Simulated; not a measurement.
# C3H4FN: single points with varied inputs

Aim: run C3H4FN under a spread of inputs, and see what each costs and gives.

Method: the settings change from run to run; program: unnamed code, Gaussian basis.

## 1. The relaxed structure

The geometry comes from an earlier relaxation with PBE0-D4 in a triple-zeta def2 set; it is a stationary point, not always the lowest conformer.

9 atoms, charge 0, spin multiplicity 1.

Atoms are counted from 1 here; the program's logs count them from 0.

Bond lengths: N1–C2 1.252 Å, N1–H6 1.022 Å, C2–C3 1.462 Å, C2–C4 1.464 Å, C3–C4 1.526 Å, C3–H7 1.086 Å, C3–H8 1.087 Å, C4–F5 1.361 Å, C4–H9 1.086 Å. Angles: C2–N1–H6 110.4°, N1–C2–C3 144.7°, N1–C2–C4 152.0°, C3–C2–C4 62.9°, C2–C3–C4 58.6°, C2–C3–H7 121.7°, C2–C3–H8 115.6°, C4–C3–H7 117.7°, C4–C3–H8 116.7°, H7–C3–H8 114.9°, C2–C4–C3 58.5°, C2–C4–F5 119.8°, C2–C4–H9 120.2°, C3–C4–F5 118.9°, C3–C4–H9 117.8°, F5–C4–H9 112.0°.

## 2. PBEsol/def2-SVP

Options: charge +1, multiplicity 2, atoms shaken by 0.08 Å.

Contents of in.yaml:

```yaml
crystal:
  periodic: [false, false, false]
  atoms:
    - {symbol: N, position_ang: [-0.658800, 0.505697, 1.754012]}
    - {symbol: C, position_ang: [-0.151535, 0.259041, 0.698181]}
    - {symbol: C, position_ang: [1.092436, -0.431846, -0.112033]}
    - {symbol: C, position_ang: [-0.388169, -0.128173, -0.952294]}
    - {symbol: F, position_ang: [-0.317830, 0.997401, -1.658555]}
    - {symbol: H, position_ang: [-1.557637, 0.843248, 1.609391]}
    - {symbol: H, position_ang: [1.203744, -1.483670, 0.111152]}
    - {symbol: H, position_ang: [1.685191, 0.354426, -0.183473]}
    - {symbol: H, position_ang: [-0.859235, -0.905662, -1.172732]}
basis:
  gaussian: {orbitals: def2-SVP}
total_charge: 1
magnetization: {spin_polarized: true, initial_magnetization: 1}
hamiltonian: {xc: {name: PBEsol}}
output: {forces: true}
```

The run is started by

```console
dft run in.yaml --threads 2 --pin off --events-out ev --progress --plain --max-ram 4352MiB
```

The program printed:

```text
Functional definition: PBEsol
  name "PBEsol"
  cite "Perdew et al., Phys. Rev. Lett. 100, 136406 (2008) doi:10.1103/PhysRevLett.100.136406"
  cite "Perdew, Burke & Ernzerhof, Phys. Rev. Lett. 77, 3865 (1996) doi:10.1103/PhysRevLett.77.3865"
  parent pbesol
  exchange = pbesol_x
  correlation = pbesol_c
1026 factors; their error is unknown
mean field evaluation 1: about -7320.3418 eV, gradient 4.4e1 eV
mean field evaluation 2: about -7312.0431 eV, gradient 6.3e1 eV
mean field evaluation 4: about -7328.5940 eV, gradient 4.6e0 eV
mean field evaluation 8: about -7328.6744 eV, gradient 7.6e-2 eV
mean field evaluation 16: about -7328.6109 eV, gradient 5.6e-4 eV
mean field -7328.61092762 eV, -269.3214840791 hartree, gradient 7.5e-5 eV, S^2 0.752021; 1 other end points of the search recorded, 0 dependent functions left out
the calculation of the forces begins
reference -7328.61095258 eV, -269.3214849964 hartree; 19, 18 occupied and 71, 72 virtual orbitals, 1026 factors
Total energy: -7328.61095258 eV, -269.3214849964 hartree
Atom 0 at    -0.658800     0.505697     1.754012 Å, force     1.255040    -0.044914     0.643828 eV/Å
Atom 1 at    -0.151535     0.259041     0.698181 Å, force     4.010336    -3.839904    -3.047138 eV/Å
Atom 2 at     1.092436    -0.431846    -0.112033 Å, force    -9.232294    -1.096586     0.233228 eV/Å
Atom 3 at    -0.388169    -0.128173    -0.952294 Å, force     9.701011     9.240712     3.960743 eV/Å
Atom 4 at    -0.317830     0.997401    -1.658555 Å, force    -0.939835    -1.462013     0.274382 eV/Å
Atom 5 at    -1.557637     0.843248     1.609391 Å, force    -3.733173     1.484345     0.972684 eV/Å
Atom 6 at     1.203744    -1.483670     0.111152 Å, force     0.507193    -0.740446     0.437009 eV/Å
Atom 7 at     1.685191     0.354426    -0.183473 Å, force     4.133158     3.960439    -0.916500 eV/Å
Atom 8 at    -0.859235    -0.905662    -1.172732 Å, force    -5.701435    -7.501633    -2.558237 eV/Å
Dipole moment:    -0.164905    -0.342709     0.218467 e Å
```

Run time: 2.4 s. Hardware: 2 threads of Arm Neoverse V1, shared host.

Largest force 13.971 eV/Å, ⟨S²⟩ 0.752.

## 3. B97/STO-3G

Set apart from the defaults: charge +1, multiplicity 2, high accuracy.

Contents of in.yaml:

```yaml
crystal:
  periodic: [false, false, false]
  atoms:
    - {symbol: N, position_ang: [-0.672660, 0.538793, 1.700769]}
    - {symbol: C, position_ang: [-0.207596, 0.117849, 0.617306]}
    - {symbol: C, position_ang: [0.997308, -0.360500, -0.059552]}
    - {symbol: C, position_ang: [-0.303609, -0.125791, -0.822906]}
    - {symbol: F, position_ang: [-0.380904, 0.926460, -1.682493]}
    - {symbol: H, position_ang: [-1.634715, 0.860229, 1.574972]}
    - {symbol: H, position_ang: [1.343137, -1.384117, 0.045914]}
    - {symbol: H, position_ang: [1.783640, 0.377188, -0.195860]}
    - {symbol: H, position_ang: [-0.836202, -0.996313, -1.195350]}
basis:
  gaussian: {orbitals: STO-3G}
total_charge: 1
magnetization: {spin_polarized: true, initial_magnetization: 1}
hamiltonian: {xc: {name: B97}}
accuracy: high
output: {forces: true}
```

The command is unchanged.

The program printed:

```text
Functional definition: B97
  name "B97"
  cite "Becke, J. Chem. Phys. 107, 8554 (1997) doi:10.1063/1.475007"
  parameter cx = 0.1943
  parameter cx0 = 0.8094
  parameter cx1 = 0.5073
  parameter cx2 = 0.7481
  parameter css0 = 0.1737
  parameter css1 = 2.3487
  parameter css2 = -2.4868
  parameter cos0 = 0.9454
  parameter cos1 = 0.7471
  parameter cos2 = -4.5961
  exchange = spin_sum(e_x_unif_s*poly(b97_u_x, cx0, cx1, cx2)) + cx*exact_x
  correlation = spin_sum(e_c_pw_same_spin*poly(b97_u_same, css0, css1, css2))
      + integral(e_c_pw_opposite_spin*poly(b97_u_opposite, cos0, cos1, cos2))
613 factors; integrals over basis functions are off by at most 2.4e-8 eV
mean field evaluation 1: about -7271.5038 eV, gradient 1.6e1 eV
mean field evaluation 2: about -7267.6864 eV, gradient 3.2e1 eV
mean field evaluation 4: about -7273.1591 eV, gradient 1.8e0 eV
mean field evaluation 8: about -7273.1052 eV, gradient 2.0e-1 eV
mean field evaluation 16: about -7273.1059 eV, gradient 9.7e-5 eV
mean field evaluation 32: about -7272.7634 eV, gradient 3.5e0 eV
mean field -7273.10588098 eV, -267.2817112379 hartree, gradient 5.7e-9 eV, S^2 0.756558; 2 other end points of the search recorded, 0 dependent functions left out
the calculation of the forces begins
reference -7273.10588220 eV, -267.2817112828 hartree; 19, 18 occupied and 10, 11 virtual orbitals, 613 factors
Total energy: -7273.10588220 eV, -267.2817112828 hartree
Atom 0 at    -0.672660     0.538793     1.700769 Å, force     0.213714    -0.096543     0.583974 eV/Å
Atom 1 at    -0.207596     0.117849     0.617306 Å, force     2.214006    -0.213411     4.222558 eV/Å
Atom 2 at     0.997308    -0.360500    -0.059552 Å, force     0.967761    -0.193263    -0.404674 eV/Å
Atom 3 at    -0.303609    -0.125791    -0.822906 Å, force     0.272913    -0.386064    -5.311498 eV/Å
Atom 4 at    -0.380904     0.926460    -1.682493 Å, force    -0.362656     0.914855    -0.379370 eV/Å
Atom 5 at    -1.634715     0.860229     1.574972 Å, force    -2.901048     1.365383     1.074807 eV/Å
Atom 6 at     1.343137    -1.384117     0.045914 Å, force     0.032954    -0.951773     0.264423 eV/Å
Atom 7 at     1.783640     0.377188    -0.195860 Å, force     0.638798     0.720272    -0.027513 eV/Å
Atom 8 at    -0.836202    -0.996313    -1.195350 Å, force    -1.076442    -1.159456    -0.022707 eV/Å
Dipole moment:    -0.221761    -0.138250     0.100478 e Å
```

It took 13 s on 2 threads of Arm Neoverse V1, shared host; peak memory 0.56 GiB.

Largest force 5.332 eV/Å, ⟨S²⟩ 0.757.

## 4. RPBE/def2-TZVP

This run has charge -1, multiplicity 2.

in.yaml, as its differences from that of step 3:

```diff
@@ -13,7 +13,6 @@
 basis:
-  gaussian: {orbitals: STO-3G}
-total_charge: 1
+  gaussian: {orbitals: def2-TZVP}
+total_charge: -1
 magnetization: {spin_polarized: true, initial_magnetization: 1}
-hamiltonian: {xc: {name: B97}}
-accuracy: high
+hamiltonian: {xc: {name: RPBE}}
 output: {forces: true}
```

Launched as before.

The program printed:

```text
Functional definition: RPBE
  name "RPBE"
  cite "Hammer, Hansen & Nørskov, Phys. Rev. B 59, 7413 (1999) doi:10.1103/PhysRevB.59.7413"
  cite "Perdew, Burke & Ernzerhof, Phys. Rev. Lett. 77, 3865 (1996) doi:10.1103/PhysRevLett.77.3865"
  parameter kappa = 0.804
  parameter beta = 0.06672455060314922
  exchange = rpbe_x(kappa = kappa, mu = beta*pi^2/3)
  correlation = pbe_c(beta = beta)
1027 factors; their error is unknown
mean field evaluation 1: about -7372.0025 eV, gradient 4.9e1 eV
mean field evaluation 2: about -7283.7696 eV, gradient 1.2e2 eV
mean field evaluation 4: about -7381.2218 eV, gradient 1.9e1 eV
mean field evaluation 8: about -7382.6912 eV, gradient 2.0e-1 eV
mean field evaluation 16: about -7382.6637 eV, gradient 6.8e-4 eV
mean field -7382.66365778 eV, -271.3078852744 hartree, gradient 8.9e-5 eV, S^2 0.752074; 2 other end points of the search recorded, 0 dependent functions left out
the calculation of the forces begins
reference -7382.66369964 eV, -271.3078868125 hartree; 20, 19 occupied and 159, 160 virtual orbitals, 1027 factors
Total energy: -7382.66369964 eV, -271.3078868125 hartree
Atom 0 at    -0.672660     0.538793     1.700769 Å, force    -1.707688     1.630783     5.165608 eV/Å
Atom 1 at    -0.207596     0.117849     0.617306 Å, force     1.595018    -1.773094    -5.595446 eV/Å
Atom 2 at     0.997308    -0.360500    -0.059552 Å, force    -0.866189     0.551807     0.341051 eV/Å
Atom 3 at    -0.303609    -0.125791    -0.822906 Å, force     0.413434    -1.190374     3.886703 eV/Å
Atom 4 at    -0.380904     0.926460    -1.682493 Å, force    -0.300712     2.107590    -2.574869 eV/Å
Atom 5 at    -1.634715     0.860229     1.574972 Å, force    -0.390956     0.096910    -0.027528 eV/Å
Atom 6 at     1.343137    -1.384117     0.045914 Å, force     0.698866    -1.144755     0.016134 eV/Å
Atom 7 at     1.783640     0.377188    -0.195860 Å, force     1.043543     0.345740    -0.312235 eV/Å
Atom 8 at    -0.836202    -0.996313    -1.195350 Å, force    -0.485317    -0.624608    -0.899419 eV/Å
Dipole moment:    -0.113545    -0.000537    -0.540952 e Å
```

Wall time 6.5 s (2 threads of Arm Neoverse V1, shared host).

Largest force 6.083 eV/Å, ⟨S²⟩ 0.752.

## 5. wB97/cc-pVDZ

Set apart from the defaults: charge +1, multiplicity 2, the search for lower states set to off.

in.yaml, as its differences from that of step 4:

```diff
@@ -13,6 +13,6 @@
 basis:
-  gaussian: {orbitals: def2-TZVP}
-total_charge: -1
+  gaussian: {orbitals: cc-pVDZ}
+total_charge: 1
 magnetization: {spin_polarized: true, initial_magnetization: 1}
-hamiltonian: {xc: {name: RPBE}}
-output: {forces: true}
+hamiltonian: {xc: {name: wB97}}
+scf: {lower_state_search: off}
```

The command is unchanged.

The program printed:

```text
Functional definition: wB97
  name "wB97"
  cite "Chai & Head-Gordon, J. Chem. Phys. 128, 084106 (2008) doi:10.1063/1.2834918"
  cite "Becke, J. Chem. Phys. 107, 8554 (1997) doi:10.1063/1.475007"
  parameter omega = 0.4/bohr
  parameter cx1 = 1.13116
  parameter cx2 = -2.74915
  parameter cx3 = 12.0900
  parameter cx4 = -5.71642
  parameter css1 = -2.55352
  parameter css2 = 11.8926
  parameter css3 = -26.9452
  parameter css4 = 17.0927
  parameter cos1 = 3.99051
  parameter cos2 = -17.0066
  parameter cos3 = 1.07292
  parameter cos4 = 8.88211
  # The coefficients of nought are those of the uniform gas.
  exchange = spin_sum(e_x_unif_sr(omega)*poly(b97_u_x, 1, cx1, cx2, cx3, cx4)) + exact_x_lr(omega)
  correlation = spin_sum(e_c_pw_same_spin*poly(b97_u_same, 1, css1, css2, css3, css4))
      + integral(e_c_pw_opposite_spin*poly(b97_u_opposite, 1, cos1, cos2, cos3, cos4))
these checks for a lower state are left out or cut short: stability, starts, cluster_reference, orbital_swaps, neighbouring_geometries, increment
1106 factors; their error is unknown
318 factors; integrals over basis functions are off by at most 1.7e-5 eV
mean field evaluation 1: about -7366.1971 eV, gradient 3.2e1 eV
mean field evaluation 2: about -7367.1943 eV, gradient 3.2e1 eV
mean field evaluation 4: about -7370.1596 eV, gradient 1.8e0 eV
mean field evaluation 8: about -7370.1901 eV, gradient 2.5e-1 eV
mean field evaluation 16: about -7370.1381 eV, gradient 5.0e-3 eV
mean field evaluation 32: about -7370.1381 eV, gradient 5.1e-6 eV
mean field -7370.13812251 eV, -270.8475803432 hartree, gradient 5.1e-6 eV, S^2 0.762540; 0 other end points of the search recorded, 0 dependent functions left out
reference -7370.13811591 eV, -270.8475801006 hartree; 19, 18 occupied and 71, 72 virtual orbitals, 1106 factors
Total energy: -7370.13811591 eV, -270.8475801006 hartree
Checks for a lower state left out: stability, starts, cluster_reference, orbital_swaps, neighbouring_geometries, increment
```

It took 4.7 s on 2 threads of Arm Neoverse V1, shared host.

⟨S²⟩ 0.763.

## 6. wB97X-V/aug-pcseg-2

Set apart from the defaults: the search for lower states set to light.

in.yaml, as its differences from that of step 5:

```diff
@@ -13,6 +13,5 @@
 basis:
-  gaussian: {orbitals: cc-pVDZ}
-total_charge: 1
-magnetization: {spin_polarized: true, initial_magnetization: 1}
-hamiltonian: {xc: {name: wB97}}
-scf: {lower_state_search: off}
+  gaussian: {orbitals: aug-pcseg-2}
+hamiltonian: {xc: {name: wB97X-V}}
+scf: {lower_state_search: light}
+output: {forces: true}
```

The command is unchanged.

The program printed:

```text
Functional definition: wB97X-V
  name "wB97X-V"
  cite "Mardirossian & Head-Gordon, Phys. Chem. Chem. Phys. 16, 9904 (2014) doi:10.1039/C3CP54374A"
  cite "Becke, J. Chem. Phys. 107, 8554 (1997) doi:10.1063/1.475007"
  cite "Vydrov & Van Voorhis, J. Chem. Phys. 133, 244103 (2010) doi:10.1063/1.3521275"
  parameter omega = 0.3/bohr
  parameter cx = 0.167
  parameter cx1 = 0.603
  parameter cx2 = 1.194
  parameter css0 = 0.556
  parameter css1 = -0.257
  parameter cos0 = 1.219
  parameter cos1 = -1.850
  parameter b = 6.0
  parameter c = 0.01
  exchange = spin_sum(e_x_unif_sr(omega)*poly(b97_u_x, 1 - cx, cx1, cx2)) + cx*exact_x_sr(omega) + exact_x_lr(omega)
  correlation = spin_sum(e_c_pw_same_spin*poly(b97_u_same, css0, css1))
      + integral(e_c_pw_opposite_spin*poly(b97_u_opposite, cos0, cos1)) + vv10(b, c)
1231 factors; their error is unknown
570 factors; integrals over basis functions are off by at most 3.2e-5 eV
mean field evaluation 1: about -7376.9725 eV, gradient 4.6e1 eV
mean field evaluation 2: about -7378.8904 eV, gradient 3.6e1 eV
mean field evaluation 4: about -7381.3189 eV, gradient 2.5e0 eV
mean field evaluation 8: about -7381.3398 eV, gradient 7.3e-2 eV
mean field evaluation 16: about -7381.3139 eV, gradient 3.2e-4 eV
mean field -7381.31388786 eV, -271.2582821448 hartree, gradient 7.6e-5 eV, S^2 0.000000; 0 other end points of the search recorded, 0 dependent functions left out
the calculation of the forces begins
reference -7381.31388487 eV, -271.2582820347 hartree; 19, 19 occupied and 303, 303 virtual orbitals, 1231 factors
Total energy: -7381.31388487 eV, -271.2582820347 hartree
Atom 0 at    -0.672660     0.538793     1.700769 Å, force    -0.140907     0.065598     0.105992 eV/Å
Atom 1 at    -0.207596     0.117849     0.617306 Å, force    -0.018896     0.043742     0.134486 eV/Å
Atom 2 at     0.997308    -0.360500    -0.059552 Å, force     0.279549    -0.085031    -0.045844 eV/Å
Atom 3 at    -0.303609    -0.125791    -0.822906 Å, force    -0.102619    -0.294899    -0.024124 eV/Å
Atom 4 at    -0.380904     0.926460    -1.682493 Å, force    -0.008728     0.253066    -0.183306 eV/Å
Atom 5 at    -1.634715     0.860229     1.574972 Å, force     0.040489    -0.013776     0.011972 eV/Å
Atom 6 at     1.343137    -1.384117     0.045914 Å, force    -0.024459     0.009410     0.004562 eV/Å
Atom 7 at     1.783640     0.377188    -0.195860 Å, force    -0.024020     0.005320    -0.008732 eV/Å
Atom 8 at    -0.836202    -0.996313    -1.195350 Å, force    -0.000410     0.016570     0.004993 eV/Å
Dipole moment:    -0.029923    -0.320951    -0.201732 e Å
```

Run time: 29 s. Hardware: 2 threads of Arm Neoverse V1, shared host; peak memory 1.4 GiB.

Largest force 0.313 eV/Å, dipole 1.83 D.

[end of part 1 of 2]
